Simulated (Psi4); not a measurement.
# SiH3Cl (chlorosilane), step by step

We compute a structure relaxation (SVWN-RPA/6-31G**), then the harmonic vibrations, then the energy (MP2/def2-TZVPP), then the excited states (TDA-SVWN-RPA/6-31G**) of SiH3Cl (chlorosilane). 

The results are computed with Psi4 1.11.

**What was measured.**

From NIST CCCBDB, for the gas: dipole moment 1.31 D.

The runs below are set against these values where they give the same quantity.

## 1. Starting point

SiH3Cl: 5 atoms, total charge 0, spin state singlet. As SMILES, `[SiH3]Cl`. All atoms were displaced at random from a relaxed shape. The run starts from this shape.

Bond lengths: Si1–Cl2 1.989 Å, Si1–H3 1.510 Å, Si1–H4 1.441 Å, Si1–H5 1.485 Å. Angles: Cl2–Si1–H3 109.5°, Cl2–Si1–H4 109.4°, Cl2–Si1–H5 106.7°, H3–Si1–H4 114.2°, H3–Si1–H5 104.7°, H4–Si1–H5 112.0°.

## 2. A geometry optimisation at SVWN-RPA/6-31G(d,p) (density fitting, Cartesian functions) (run 1)

Contents of clh3si.py:

```python
import psi4

psi4.set_memory(1600000000)
psi4.set_num_threads(1)
psi4.core.set_output_file('clh3si.out', False)

mol = psi4.geometry("""
0 1
Si    -0.127180    -0.024163    -0.099460
Cl     1.772090    -0.470332     0.289749
H     -0.994085    -0.461867     1.056254
H     -0.503073    -0.594580    -1.368625
H     -0.225586     1.457178    -0.105128
units angstrom
symmetry c1
""")

options = {'geom_maxiter': 60}
psi4.set_options(options)

result = psi4.optimize("svwn/6-31G**")
print(f'svwn/6-31G** energy: {result:.10f} Eh')
print(mol.to_string(dtype='xyz', units='Angstrom'))
```

The run is started by

```bash
$ python clh3si.py
```

clh3si.out:

```text
[...]
  Running in c1 symmetry.
[...]
  Nuclear repulsion =   88.534474180409745
[...]
  Multiplicity = 1
[...]
  Nalpha       = 17
  Nbeta        = 17
[...]
    Number of basis functions: 53
[...]
   @DF-RKS iter   1:  -749.42852576099244   -7.66362e-02   5.64521e-03 ADIIS/DIIS
[...]
   @DF-RKS iter   6:  -749.49795930313576   -1.47793e-12   3.94610e-09 DIIS
[...]
    Orbital Energies [Eh]
    ---------------------
    Doubly Occupied:
       1A   -100.336253     2A    -65.182126     3A     -9.159541
       4A     -7.017888     5A     -7.009991     6A     -7.009991
       7A     -5.080499     8A     -3.523624     9A     -3.519472
      10A     -3.519471    11A     -0.775352    12A     -0.520267
      13A     -0.376988    14A     -0.363265    15A     -0.363208
      16A     -0.296903    17A     -0.296869
[...]
  @DF-RKS Final Energy:  -749.49795930313576
   => Energetics <=
    Nuclear Repulsion Energy =             86.0250538098624560
    One-Electron Energy =               -1209.4172817845769714
    Two-Electron Energy =                 422.1126238959381567
    DFT Exchange-Correlation Energy =     -48.2183552243594065
    Empirical Dispersion Energy =           0.0000000000000000
    VV10 Nonlocal Energy =                  0.0000000000000000
    Total Energy =                       -749.4979593031357581
[...]
 Multipole Moments:
 ------------------------------------------------------------------------------------
     Multipole            Electronic (a.u.)      Nuclear  (a.u.)        Total (a.u.)
 ------------------------------------------------------------------------------------
 L = 1.  Multiply by 2.5417464519 to convert [e a0] to [Debye]
 Dipole X            :          4.4094852           -5.0220176           -0.6125324
 Dipole Y            :         -1.1496127            1.3096913            0.1600787
 Dipole Z            :          0.8680971           -0.9893512           -0.1212541
 Magnitude           :                                                    0.6446113
[...]
  -Total Gradient:
     Atom            X                  Y                   Z
    ------   -----------------  -----------------  -----------------
       1       -0.000068448741     0.000055213819    -0.000085767428
       2       -0.000000924314    -0.000007497979     0.000018865634
       3        0.000018873890    -0.000013326120     0.000012054252
       4       -0.000004291722    -0.000027768193     0.000018884447
       5        0.000016170107     0.000003474474     0.000027586258
[...]
    Final optimized geometry and variables:
    Molecular point group: c1
    Full point group: C1
    Geometry (in Angstrom), charge = 0, multiplicity = 1:
    SI          -1.015908150338     0.265087143129    -0.200392543559
    CL           0.940035629425    -0.245267297055     0.185388520114
    H           -1.873848295493    -0.255687099254     0.905035678649
    H           -1.423769197321    -0.345733980391    -1.500267798075
    H           -1.117811387136     1.752803921638    -0.274419210437
[...]
```

The script printed:

```text
Some dependencies such as QCElemental have not yet finished migration to pydantic v2. If issues are encountered please downgrade pydantic or upgrade QCElemental as appropriate
	Previous geometry is closer to target in internal coordinates, so using that one.

	Best geometry has RMS(Delta(q)) = 2.44e-06

	Previous geometry is closer to target in internal coordinates, so using that one.

	Best geometry has RMS(Delta(q)) = 1.98e-07

	Energy has increased in a minimization.
	Energy ratio indicates iffy step.
	Intrafrag trust radius decreased to   0.25.
Optimizer: Optimization complete!
svwn/6-31G** energy: -749.4979593031 Eh
5
0 1 ClH3Si
Si                   -1.015908150338     0.265087143129    -0.200392543559
Cl                    0.940035629425    -0.245267297055     0.185388520114
H                    -1.873848295493    -0.255687099254     0.905035678649
H                    -1.423769197321    -0.345733980391    -1.500267798075
H                    -1.117811387136     1.752803921638    -0.274419210437
```

Wall time 21 s (1 thread of AMD EPYC 7R43 (Zen 3), shared host); peak memory 0.26 GiB.

Step by step:

| step | energy from the first frame kept (eV) | largest force (eV/Å) |
| --- | --- | --- |
| 0 | 0.0000 | 1.7191 |
| 1 | -0.0827 | 0.5928 |
| 2 | -0.0963 | 0.1756 |
| 3 | -0.0987 | 0.0777 |
| 4 | -0.0992 | 0.0508 |
| 5 | -0.0994 | 0.0196 |
| 6 | -0.0994 | 0.0063 |

After the run. Bond lengths: Si1–Cl2 2.058 Å, Si1–H3 1.493 Å, Si1–H4 1.493 Å, Si1–H5 1.493 Å. Angles: Cl2–Si1–H3 108.7°, Cl2–Si1–H4 108.7°, Cl2–Si1–H5 108.7°, H3–Si1–H4 110.2°, H3–Si1–H5 110.2°, H4–Si1–H5 110.2°.

## 3. Vibrational wavenumbers at SVWN-RPA/6-31G(d,p) (density fitting, Cartesian functions) (run 2)

Contents of input.in:

```
memory 1600 MB

molecule mol {
  Si
  Cl 1 2.057913
  H 1 1.493063 2 108.71451
  H 1 1.493026 3 110.17715 2 119.07849
  H 1 1.493039 4 110.23342 3 -121.81822
  symmetry c1
}

set {
  t                          400.0
  rotational_symmetry_number 3
}

e_tot, wfn = freq("svwn/6-31G**", return_wfn=True)
print_variables()
```

The run is started by

```bash
$ psi4 input.in input.out -n 1
```

input.out:

```text
[...]
  Running in c1 symmetry.
[...]
  Nuclear repulsion =   86.025049845108796
[...]
  Multiplicity = 1
[...]
  Nalpha       = 17
  Nbeta        = 17
[...]
    Number of basis functions: 53
[...]
   @DF-RKS iter   1:  -749.43778333420937   -1.50559e-01   5.38712e-03 ADIIS/DIIS
[...]
  -Total Gradient:
     Atom            X                  Y                   Z
    ------   -----------------  -----------------  -----------------
       1       -0.000004378753    -0.000077886394    -0.000095001895
       2        0.000002913486     0.000019584828     0.000004585277
       3       -0.000003038266     0.000010678845     0.000023559123
       4       -0.000014669899     0.000029844071     0.000006404176
       5        0.000018813534     0.000017102833     0.000019691973
[...]
   @DF-RKS iter  10:  -749.49795930536391   -1.02318e-12   3.53115e-10 DIIS
[...]
    Orbital Energies [Eh]
    ---------------------
    Doubly Occupied:
       1A   -100.336253     2A    -65.182126     3A     -9.159541
       4A     -7.017888     5A     -7.009991     6A     -7.009991
       7A     -5.080499     8A     -3.523624     9A     -3.519472
      10A     -3.519471    11A     -0.775352    12A     -0.520267
      13A     -0.376988    14A     -0.363265    15A     -0.363208
      16A     -0.296903    17A     -0.296869
[...]
  @DF-RKS Final Energy:  -749.49795930536391
   => Energetics <=
    Nuclear Repulsion Energy =             86.0250498451087964
    One-Electron Energy =               -1209.4172756008433680
    Two-Electron Energy =                 422.1126219115998310
    DFT Exchange-Correlation Energy =     -48.2183554612290663
    Empirical Dispersion Energy =           0.0000000000000000
    VV10 Nonlocal Energy =                  0.0000000000000000
    Total Energy =                       -749.4979593053639064
[...]
 Multipole Moments:
 ------------------------------------------------------------------------------------
     Multipole            Electronic (a.u.)      Nuclear  (a.u.)        Total (a.u.)
 ------------------------------------------------------------------------------------
 L = 1.  Multiply by 2.5417464519 to convert [e a0] to [Debye]
 Dipole X            :         -0.0000080            0.0000042           -0.0000038
 Dipole Y            :         -0.0017802            0.0012929           -0.0004873
 Dipole Z            :          4.6388309           -5.2834428           -0.6446119
 Magnitude           :                                                    0.6446121
[...]
  ==> Harmonic Vibrational Analysis <==
[...]
  Freq [cm^-1]                 529.3105            627.9637            628.8192
[...]
  IR activ [km/mol]            64.2448             22.4077             22.3575
[...]
  Freq [cm^-1]                 896.9463            897.1868            906.5248
[...]
  IR activ [km/mol]            44.8658             45.1460             226.8787
[...]
  Freq [cm^-1]                2194.3249           2215.2174           2215.4155
[...]
  IR activ [km/mol]            54.5761             99.6175             99.5282
[...]
  Total E_0, Enthalpy at 0 [K]                                                         -749.47264497 [Eh]
[...]
  Total H, Enthalpy at  400.00 [K]                                                     -749.46597556 [Eh]
[...]
  Total G, Gibbs energy at  400.00 [K]                                                 -749.50686499 [Eh]
[...]
```

On the terminal:

```text
Warning: used thermodynamics relations inappropriate for low-frequency modes: ['529.3105']
```

Run time: 40 s. Hardware: 1 thread of AMD EPYC 7R43 (Zen 3), shared host; peak memory 0.27 GiB.

## 4. A single-point energy at MP2/def2-TZVPP (density fitting, density fitting for correlation) (run 3)

Contents of clh3si.inp:

```
memory 1600 MB

molecule mol {
  0 1
  Si
  Cl 1 r2
  H 1 r3 2 a3
  H 1 r4 3 a4 2 d4
  H 1 r5 4 a5 3 d5

  r2 = 2.057913
  r3 = 1.493063
  a3 = 108.71451
  r4 = 1.493026
  a4 = 110.17715
  d4 = 119.07849
  r5 = 1.493039
  a5 = 110.23342
  d5 = -121.81822
}

set num_frozen_docc 10

e_tot, wfn = energy("mp2/def2-TZVPP", return_wfn=True)
print_variables()
```

The run is started by

```bash
$ psi4 clh3si.inp clh3si.out -n 1
```

clh3si.out:

```text
[...]
  Running in c1 symmetry.
[...]
  Nuclear repulsion =   86.025049845108796
[...]
  Multiplicity = 1
[...]
  Nalpha       = 17
  Nbeta        = 17
[...]
    Number of basis functions: 126
[...]
   @DF-RHF iter   1:  -750.22096767208143   -4.09798e-01   1.78075e-03 ADIIS/DIIS
[...]
   @DF-RHF iter  10:  -750.24767891709962   -1.50067e-11   3.83599e-09 DIIS
[...]
    Orbital Energies [Eh]
    ---------------------
    Doubly Occupied:
       1A   -104.828022     2A    -68.822351     3A    -10.557798
       4A     -8.024448     5A     -8.023446     6A     -8.023446
       7A     -6.167802     8A     -4.274820     9A     -4.273805
      10A     -4.273803    11A     -1.098801    12A     -0.727717
      13A     -0.529871    14A     -0.527892    15A     -0.527830
      16A     -0.452279    17A     -0.452234
[...]
  @DF-RHF Final Energy:  -750.24767891709962
   => Energetics <=
    Nuclear Repulsion Energy =             86.0250498451087964
    One-Electron Energy =               -1209.3727257866958098
    Two-Electron Energy =                 373.0999970244874930
    Total Energy =                       -750.2476789170996199
[...]
 Multipole Moments:
 ------------------------------------------------------------------------------------
     Multipole            Electronic (a.u.)      Nuclear  (a.u.)        Total (a.u.)
 ------------------------------------------------------------------------------------
 L = 1.  Multiply by 2.5417464519 to convert [e a0] to [Debye]
 Dipole X            :         -0.0000057            0.0000042           -0.0000014
 Dipole Y            :         -0.0019397            0.0012929           -0.0006468
 Dipole Z            :          4.7320146           -5.2834428           -0.5514282
 Magnitude           :                                                    0.5514286
[...]
```

Wall time 4.5 s (1 thread of AMD EPYC 7R43 (Zen 3), shared host); peak memory 0.23 GiB.

## 5. The vertical excitations at TDA-SVWN-RPA/6-31G(d,p) (density fitting, Cartesian functions, save jk yes) (run 4)

Contents of clh3si.sdf:

```

     RDKit          3D

  5  4  0  0  0  0  0  0  0  0999 V2000
   -0.1568    0.0116   -0.0954 Si  0  0  0  0  0  4  0  0  0  0  0  0
    1.7991   -0.4987    0.2904 Cl  0  0  0  0  0  0  0  0  0  0  0  0
   -1.0148   -0.5091    1.0101 H   0  0  0  0  0  0  0  0  0  0  0  0
   -0.5647   -0.5992   -1.3952 H   0  0  0  0  0  0  0  0  0  0  0  0
   -0.2587    1.4994   -0.1694 H   0  0  0  0  0  0  0  0  0  0  0  0
  2  1  1  0
  3  1  1  0
  4  1  1  0
  5  1  1  0
M  END
$$$$
```

Contents of clh3si.py:

```python
import psi4
from rdkit import Chem

psi4.set_memory(1600000000)
psi4.set_num_threads(1)
psi4.core.set_output_file('run.log', False)

rd = Chem.SDMolSupplier('clh3si.sdf', removeHs=False, sanitize=False)[0]
xyz = rd.GetConformer().GetPositions()
atoms = '\n'.join(f'{a.GetSymbol()} {x:.4f} {y:.4f} {z:.4f}' for a, (x, y, z) in zip(rd.GetAtoms(), xyz))
mol = psi4.geometry('0 1\n' + atoms + '\nsymmetry c1')

psi4.set_options({
    'basis': '6-31G**',
    'save_jk': True,
})

from psi4.driver.procrouting.response.scf_response import tdscf_excitations
energy_value, wavefunction = psi4.energy('svwn', molecule=mol, return_wfn=True)
states = tdscf_excitations(wavefunction, states=4, tda=True)
for k, s in enumerate(states, 1):
    print(f"root {k}: {s['EXCITATION ENERGY'] * 27.211386:.4f} eV  f = {s['OSCILLATOR STRENGTH (LEN)']:.4f}  {s['SYMMETRY']}")
print(f'svwn energy: {energy_value:.10f} Eh')
```

The run is started by

```bash
$ python clh3si.py
```

run.log:

```text
[...]
  Running in c1 symmetry.
[...]
  Nuclear repulsion =   86.026338514598422
[...]
  Multiplicity = 1
[...]
  Nalpha       = 17
  Nbeta        = 17
[...]
    Number of basis functions: 53
[...]
   @DF-RKS iter   1:  -749.43778212599955   -1.50537e-01   5.38719e-03 DIIS/ADIIS
[...]
   @DF-RKS iter   7:  -749.49795948201677   -7.42600e-08   8.43512e-07 DIIS
[...]
    Orbital Energies [Eh]
    ---------------------
    Doubly Occupied:
       1A   -100.336255     2A    -65.182122     3A     -9.159544
       4A     -7.017891     5A     -7.009995     6A     -7.009994
       7A     -5.080494     8A     -3.523619     9A     -3.519468
      10A     -3.519466    11A     -0.775362    12A     -0.520261
      13A     -0.376992    14A     -0.363266    15A     -0.363203
      16A     -0.296905    17A     -0.296869
[...]
  @DF-RKS Final Energy:  -749.49795948201677
   => Energetics <=
    Nuclear Repulsion Energy =             86.0263385145984216
    One-Electron Energy =               -1209.4200427930404658
    Two-Electron Energy =                 422.1141098008951644
    DFT Exchange-Correlation Energy =     -48.2183650044699093
    Empirical Dispersion Energy =           0.0000000000000000
    VV10 Nonlocal Energy =                  0.0000000000000000
    Total Energy =                       -749.4979594820167677
[...]
 Multipole Moments:
 ------------------------------------------------------------------------------------
     Multipole            Electronic (a.u.)      Nuclear  (a.u.)        Total (a.u.)
 ------------------------------------------------------------------------------------
 L = 1.  Multiply by 2.5417464519 to convert [e a0] to [Debye]
 Dipole X            :          4.4096429           -5.0220198           -0.6123770
 Dipole Y            :         -1.1497952            1.3097483            0.1599531
 Dipole Z            :          0.8679116           -0.9892300           -0.1213184
 Magnitude           :                                                    0.6444445
[...]
**********                               WARNING                                **********
**********       The names of excited state variables changed between 1.5       **********
[...]
**********                               WARNING                                **********
**********  Length-gauge rotatory strengths are **NOT** gauge-origin invariant  **********
[...]
                                    Excitation Energy         Total Energy        Oscillator Strength             Rotatory Strength
[...]
Excited State    1 (1 A):   0.24306 au   187.46 nm f = 0.0050
[...]
Excited State    2 (1 A):   0.24310 au   187.43 nm f = 0.0050
[...]
Excited State    3 (1 A):   0.30762 au   148.11 nm f = 0.0000
[...]
Excited State    4 (1 A):   0.31347 au   145.35 nm f = 0.0054
[...]
**********                               WARNING                                **********
**********       The names of excited state variables changed between 1.5       **********
[...]
```

The script printed:

```text
root 1: 6.6141 eV  f = 0.0050  A
root 2: 6.6151 eV  f = 0.0050  A
root 3: 8.3709 eV  f = 0.0000  A
root 4: 8.5299 eV  f = 0.0054  A
svwn energy: -749.4979594820 Eh
```

Wall time 9 s (1 thread of AMD EPYC 7R43 (Zen 3), shared host); peak memory 0.25 GiB.

The roots found:

| excited state | energy (eV) | strength | label |
| --- | --- | --- | --- |
| 1 | 6.614 | 0.0050 | A 1 |
| 2 | 6.615 | 0.0050 | A 1 |
| 3 | 8.371 | 0.0000 | A 1 |
| 4 | 8.530 | 0.0054 | A 1 |

## 6. Summary of results

| quantity | value |
| --- | --- |
| run 1, SVWN-RPA/6-31G**: total energy at the end | -749.49796 Eh |
| run 1, SVWN-RPA/6-31G**: dipole moment | 1.64 D |
| run 1, SVWN-RPA/6-31G**: HOMO energy | -8.08 eV |
| run 1, SVWN-RPA/6-31G**: LUMO energy | -1.65 eV |
| run 1, SVWN-RPA/6-31G**: HOMO–LUMO gap | 6.43 eV |
| run 2, SVWN-RPA/6-31G**: lowest harmonic wavenumber | 529 cm⁻¹ |
| run 2, SVWN-RPA/6-31G**: highest harmonic wavenumber | 2215 cm⁻¹ |
| run 2, SVWN-RPA/6-31G**: zero-point energy | 66.5 kJ/mol |
| run 2, SVWN-RPA/6-31G**: ideal-gas entropy at 400 K (symmetry number 3 as used) | 64.1 cal/(mol K) |
| run 3, MP2/def2-TZVPP: total energy | -750.56816 Eh |
| run 3, MP2/def2-TZVPP: HOMO energy (Hartree–Fock orbitals) | -12.31 eV |
| run 3, MP2/def2-TZVPP: LUMO energy (Hartree–Fock orbitals) | 3.04 eV |
| run 3, MP2/def2-TZVPP: HOMO–LUMO gap (Hartree–Fock orbitals) | 15.34 eV |
| run 3, MP2/def2-TZVPP: correlation energy (10 core orbitals frozen) | -320.5 mEh |
| run 4, TDA-SVWN-RPA/6-31G**: ground-state or mean-field energy | -749.49796 Eh |
| run 4, TDA-SVWN-RPA/6-31G**: dipole moment (SVWN-RPA Kohn–Sham density) | 1.64 D |
| run 4, TDA-SVWN-RPA/6-31G**: HOMO energy (SVWN-RPA Kohn–Sham orbitals) | -8.08 eV |
| run 4, TDA-SVWN-RPA/6-31G**: LUMO energy (SVWN-RPA Kohn–Sham orbitals) | -1.65 eV |
| run 4, TDA-SVWN-RPA/6-31G**: HOMO–LUMO gap (SVWN-RPA Kohn–Sham orbitals) | 6.43 eV |
| run 4, TDA-SVWN-RPA/6-31G**: lowest excitation energy | 6.61 eV |

**Reading.** The optimisation (run 1, SVWN-RPA/6-31G**) took 7 steps and changed the energy by -0.099 eV. All 9 modes (run 2, SVWN-RPA/6-31G**) are real, so the shape is a minimum at this level. At SVWN-RPA/6-31G**: Experiment gives 1.31 D for the dipole moment (NIST CCCBDB), so the computed value is 0.33 D (25 %) too high. The basis has no diffuse functions, so Rydberg states are missing or pushed up, and the true lowest state may lie lower. Roots above 8.1 eV lie over the negative of the HOMO energy, where those of Rydberg kind are poorly described; valence roots are less touched.
